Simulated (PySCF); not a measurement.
# AlH (SMILES [AlH]): B3LYP/def2-TZVPPD

Aim: the energy change on altering one bond length of AlH at B3LYP/def2-TZVPPD, from 2 runs. The job is set up through a Python script.

Program for the calculation: PySCF 2.14.0.

5 further runs of the same task are left out: 1 that didn't finish, 4 set aside as unsound or not needed. Runs told in other sessions of the task aren't counted.

## Step 1: The structure to begin with

AlH: 2 atoms, total charge 0, spin state singlet. SMILES: `[AlH]`. The shape comes from GFN2-xTB, which is rough for such elements, and wasn't checked as a minimum.

Bond lengths: Al1–H2 1.613 Å.

## Step 2: A single-point energy at B3LYP/def2-TZVPPD

File run.py:

```python
from pyscf import gto, dft

molecule = gto.Mole()
molecule.atom = '''
Al     0.000000     0.000000     0.000000
H      0.000000     0.000000     3.049016
'''
molecule.charge = 0
molecule.basis = 'def2-tzvppd'
molecule.max_memory = 1860
molecule.unit = 'bohr'
molecule.verbose = 4
molecule.build()

ks = dft.RKS(molecule)
ks.xc = 'b3lyp'
ks.conv_tol = 1e-10
ks.grids.level = 5
ks.kernel()
if not ks.converged:
    ks = ks.newton().run(ks.mo_coeff, ks.mo_occ)

energy = ks.e_tot
print('Final energy', energy)
```

On the command line:

```console
$ OMP_NUM_THREADS=1 python run.py
```

Output:

```text
PySCF version 2.14.0

[INPUT] num. atoms = 2
[INPUT] num. electrons = 14
[INPUT] charge = 0
[INPUT] spin (= nelec alpha-beta = 2S) = 0
[INPUT] symmetry False subgroup None
[INPUT] Mole.unit = bohr
[INPUT] Symbol           X                Y                Z      unit          X                Y                Z       unit  Magmom
[INPUT]  1 Al     0.000000000000   0.000000000000   0.000000000000 AA    0.000000000000   0.000000000000   0.000000000000 Bohr   0.0
[INPUT]  2 H      0.000000000000   0.000000000000   1.613469782930 AA    0.000000000000   0.000000000000   3.049016000000 Bohr   0.0

nuclear repulsion = 4.2636706399704
number of shells = 23
number of NR pGTOs = 88
number of NR cGTOs = 65
basis = def2-tzvppd
ecp = {}

******** <class 'pyscf.dft.rks.RKS'> ********
method = RKS
initial guess = minao
damping factor = 0
level_shift factor = 0
DIIS = <class 'pyscf.scf.diis.CDIIS'>
diis_start_cycle = 1
diis_space = 8
diis_damp = 0
SCF conv_tol = 1e-10
SCF conv_tol_grad = None
SCF max_cycles = 50
direct_scf = True
direct_scf_tol = 1e-13
XC library pyscf.dft.libxc version 7.0.0
    S. Lehtola, C. Steigemann, M. J.T. Oliveira, and M. A.L. Marques.,  SoftwareX 7, 1–5 (2018)
XC functionals = b3lyp
    P. J. Stephens, F. J. Devlin, C. F. Chabalowski, and M. J. Frisch.,  J. Phys. Chem. 98, 11623 (1994)
radial grids:
    Treutler-Ahlrichs [JCP 102, 346 (1995); DOI:10.1063/1.469408] (M4) radial grids

becke partition: Becke, JCP 88, 2547 (1988); DOI:10.1063/1.454033
pruning grids: <function nwchem_prune>
grids dens level: 5
symmetrized grids: False
atomic radii adjust function: <function treutler_atomic_radii_adjust>
small_rho_cutoff = 0
Set gradient conv threshold to 1e-05
Initial guess from minao.
tot grids = 66592
init E= -242.880711248903
  HOMO = -0.199620877670693  LUMO = -0.0773883023024822  gap/eV = 3.32612
cycle= 1 E= -242.997300159768  delta_E= -0.117  |g|= 0.154  |ddm|= 0.843
  HOMO = -0.2019292363685  LUMO = -0.0753920372493632  gap/eV = 3.44325
cycle= 2 E= -243.003350279679  delta_E= -0.00605  |g|= 0.0883  |ddm|= 0.309
  HOMO = -0.206398199120724  LUMO = -0.0710763527631321  gap/eV = 3.68229
cycle= 3 E= -243.005862919854  delta_E= -0.00251  |g|= 0.00841  |ddm|= 0.103
  HOMO = -0.207798399079365  LUMO = -0.0713675333589028  gap/eV = 3.71247
cycle= 4 E= -243.005873351129  delta_E= -1.04e-05  |g|= 0.00108  |ddm|= 0.00741
  HOMO = -0.207784783078361  LUMO = -0.0713970664366985  gap/eV = 3.71130
cycle= 5 E= -243.005873846863  delta_E= -4.96e-07  |g|= 0.000265  |ddm|= 0.0024
  HOMO = -0.207769399273751  LUMO = -0.0713847149651715  gap/eV = 3.71122
cycle= 6 E= -243.005873868928  delta_E= -2.21e-08  |g|= 3.47e-05  |ddm|= 0.000307
  HOMO = -0.207762168195908  LUMO = -0.0713814129397646  gap/eV = 3.71111
cycle= 7 E= -243.005873869165  delta_E= -2.37e-10  |g|= 2.19e-06  |ddm|= 5.2e-05
  HOMO = -0.207763133092076  LUMO = -0.0713822733041095  gap/eV = 3.71111
cycle= 8 E= -243.005873869167  delta_E= -1.88e-12  |g|= 4.65e-07  |ddm|= 6.96e-06
  HOMO = -0.207762907442278  LUMO = -0.0713820690434371  gap/eV = 3.71111
Extra cycle  E= -243.005873869167  delta_E= -8.53e-14  |g|= 2.85e-07  |ddm|= 1.6e-06
converged SCF energy = -243.005873869167
Final energy -243.00587386916675
```

Wall time 2.3 s (1 thread of Arm Neoverse V2, shared host); peak memory 0.29 GiB.

## Step 3: The distorted shape at the same level

File job.py:

```python
from pyscf import gto, dft

mol = gto.M(
    atom='''
Al     0.000000     0.000000    -1.524499
H      0.000000     0.000000     3.049016
''',
    basis='def2-tzvppd',
    spin=0,
    max_memory=1860,
    charge=0,
    verbose=3,
    unit='bohr',
)

mf = dft.RKS(mol)
mf.xc = 'b3lyp'
mf.grids.level = 5
mf.conv_tol = 1e-10
mf.kernel()
if not mf.converged:
    mf = mf.newton().run(mf.mo_coeff, mf.mo_occ)

etot = mf.e_tot
print('Final energy', etot)
```

On the command line:

```console
$ OMP_NUM_THREADS=1 python job.py
```

Output:

```text
converged SCF energy = -242.963485394716
Final energy -242.96348539471583
```

Wall time 2.4 s (1 thread of Arm Neoverse V2, shared host); peak memory 0.29 GiB.

## Step 4: Results

Level: B3LYP/def2-TZVPPD.

```
                                                          quantity          value
                                         first shape: total energy  -243.00587 Eh
                                        first shape: dipole moment         0.05 D
                                          first shape: HOMO energy       -5.65 eV
                                          first shape: LUMO energy       -1.94 eV
                                        first shape: HOMO–LUMO gap        3.71 eV
                                     distorted shape: total energy  -242.96349 Eh
                                    distorted shape: dipole moment         3.37 D
                                      distorted shape: HOMO energy       -5.50 eV
                                      distorted shape: LUMO energy       -2.40 eV
                                    distorted shape: HOMO–LUMO gap        3.10 eV
energy change with the Al1–H2 bond stretched from 1.613 to 2.420 Å       1.153 eV
```

In words: One bond (distorted shape) is far stretched, which a spin-restricted single reference describes badly; a broken-symmetry solution may lie lower. With the Al1–H2 bond stretched from 1.613 to 2.420 Å the energy rises by 1.15 eV (27 kcal/mol). The first shape isn't relaxed at this level, so the change isn't measured from a minimum. A restricted reference can't describe the breaking bond well at this length.
